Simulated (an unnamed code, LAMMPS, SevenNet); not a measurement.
**Ladder of methods for the elastic constant C33 of α-quartz (SiO2)**

Reference value: 105 GPa (measured, 298 K, no zero-point or thermal correction, C14's sign depends on the axes; as tabulated in Xie et al. (2023), arXiv:2212.00284).

```json
[
 {"level (code)": "Vashishta SiO.1990.vashishta (LAMMPS)", "value (GPa)": "296", "cell (Å³/atom)": "11.91", "difference (%)": "+182"},
 {"level (code)": "SevenNet-0", "value (GPa)": "93.0", "cell (Å³/atom)": "13.37", "difference (%)": "-11.4"},
 {"level (code)": "LDA (unnamed code)", "value (GPa)": "99.8", "cell (Å³/atom)": "12.22", "difference (%)": "-5.0"},
 {"level (code)": "PBE (unnamed code)", "value (GPa)": "90.0", "cell (Å³/atom)": "13.38", "difference (%)": "-14.3"},
 {"level (code)": "HSE06 (unnamed code)", "value (GPa)": "94.0", "cell (Å³/atom)": "13.07", "difference (%)": "-10.5"}
]
```

The reference is not for a static lattice or low temperature, so close values are not ranked against it. Off by more than 25 %, or 35 % on the side where a correction would as a rule narrow the miss (bounds picked here): Vashishta SiO.1990.vashishta (+182 %).

The reference isn't brought to a static lattice, while the calculations are for one, so the differences are not the levels' errors alone. A static lattice is as a rule stiffer than a warm one, by over a tenth in soft solids.  Each level is taken at its own relaxed cell. The unnamed code's density-functional and Hartree–Fock values are scalar-relativistic unless marked +SOC, with PAW data made under PBE.

Empirical potentials (Vashishta SiO.1990.vashishta) are fitted to chosen data: where that held the value shown, agreement is built in, and what lay outside the fit can be far off. Machine-learned potentials (SevenNet-0) are trained on DFT data: a solid inside that data is no test of them.

Differences are worked out from the printed values.

The unnamed code is a quantum-chemistry and plane-wave program.
